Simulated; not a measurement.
System: rock-salt SrSe. Method: revPBE (PAW).

Numerical settings: plane-wave cutoff 520 eV, 10×10×10 k mesh, Fermi–Dirac smearing 0.01 eV, scalar-relativistic PAW data made under PBE.

Computed at the level's own relaxed cell.

Predict the bulk modulus, equilibrium volume per atom, pressure derivative B′ of the bulk modulus and smallest direct gap on the k points sampled.


bulk modulus: 37.8 GPa
equilibrium volume per atom: 32.15 Å³/atom
pressure derivative B′ of the bulk modulus: 4.2
smallest direct gap on the k points sampled: 2.89 eV

Measured, for comparison: equilibrium volume per atom 30.28 Å³/atom (room temperature, not corrected to a static lattice; as tabulated in Lucero et al. (2012), arXiv:1111.4515). Computed (rounded) less measured: equilibrium volume per atom +6.2 %.

Spin–orbit coupling is not included.

Static lattice: no zero-point or thermal effects.
